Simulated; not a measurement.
# Property card for RuS$_{2}$

RuS₂:
```yaml
crystal:
  lattice:
    - [5.58036, 0.00000, 0.00000]
    - [0.00000, 5.58036, 0.00000]
    - [0.00000, 0.00000, 5.58036]
  atoms:
    - { symbol: Ru, position: [0.00000, 0.00000, 0.00000] }
    - { symbol: Ru, position: [0.50000, 0.00000, 0.50000] }
    - { symbol: Ru, position: [0.50000, 0.50000, 0.00000] }
    - { symbol: Ru, position: [0.00000, 0.50000, 0.50000] }
    - { symbol: S, position: [0.38630, 0.38630, 0.38630] }
    - { symbol: S, position: [0.11370, 0.61370, 0.88630] }
    - { symbol: S, position: [0.88630, 0.11370, 0.61370] }
    - { symbol: S, position: [0.61370, 0.88630, 0.11370] }
    - { symbol: S, position: [0.61370, 0.61370, 0.61370] }
    - { symbol: S, position: [0.88630, 0.38630, 0.11370] }
    - { symbol: S, position: [0.11370, 0.88630, 0.38630] }
    - { symbol: S, position: [0.38630, 0.11370, 0.88630] }
```

Space group Pa-3 (No. 205); conventional cell a = 5.5804 Å, b = 5.5804 Å, c = 5.5804 Å, α = 90.00°, β = 90.00°, γ = 90.00°.

Method: DFT-PBEsol with PAW potentials. Structure relaxed to zero pressure with the same functional. Other levels are named where they apply.

Cell and energy:

- Volume per atom = 14.48 Å³
- Density = 6.31 g/cm³
- Formation energy from the elements (no fitted shifts) = -0.71 eV/atom

Electronic structure:

Band gap: 0.48 eV (indirect)
Valence-band maximum: on the Γ–X line, 89 % of the way from Γ
Conduction-band minimum: at Γ
Smallest direct gap on the standard path: 0.75 eV
Electron effective mass: 0.34 mₑ (isotropic)
Electron effective mass with spin–orbit coupling: 0.33 mₑ (isotropic)
Hole effective mass: 0.55, 0.89, 2.5 mₑ (principal values)
Hole effective mass with spin–orbit coupling: 0.57, 0.94, 2.6 mₑ (principal values)
HSE06 gap on the PBEsol cell: 1.51 eV
Gap with spin–orbit coupling: 0.47 eV

Mechanics:

Bulk modulus (Birch–Murnaghan fit): 197 GPa
Pressure derivative B′: 4.8
Elastic constants (relaxed ions, GPa): C11 = 449, C12 = 72.0, C44 = 105
Mechanical stability: stable (all eigenvalues of C positive)
Hill bulk and shear moduli: 198 and 133 GPa
Young's modulus: 325 GPa
Poisson's ratio: 0.23
Debye temperature from the elastic constants: 620 K

Dielectric response:

- Electronic dielectric constant ε∞ (DFPT): 16.6
- Static dielectric constant ε0 (ions relaxed, cell fixed): 21.0
- Born charges (a third of the trace): Ru -4.50, S +2.25 e

Phonons:

- Highest zone-centre frequency (without LO–TO term) = 13.15 THz
- Zone-centre stability = no imaginary mode at Γ

Measured values beside these (the calculation is for a static lattice, so differences also hold thermal and zero-point effects unless the basis says static lattice):

```tsv
quantity	measured	PBEsol	basis and source
ΔH_f (eV/atom)	-0.71	-0.71	room temperature; 298 K; as given in Amanda Wang, Ryan Kingsbury, Matthew McDermott et al., Scientific Reports (2021), doi:10.1038/s41598-021-94550-5
```

The PBEsol relaxation kept the symmetry of its start. The run is not spin-polarised. The references are the lowest solids computed at this level, not always the standard phases. Scalar-relativistic: spin–orbit coupling is off unless named, which matters more the heavier the elements.

Potentials: the later of the program's two PAW sets.
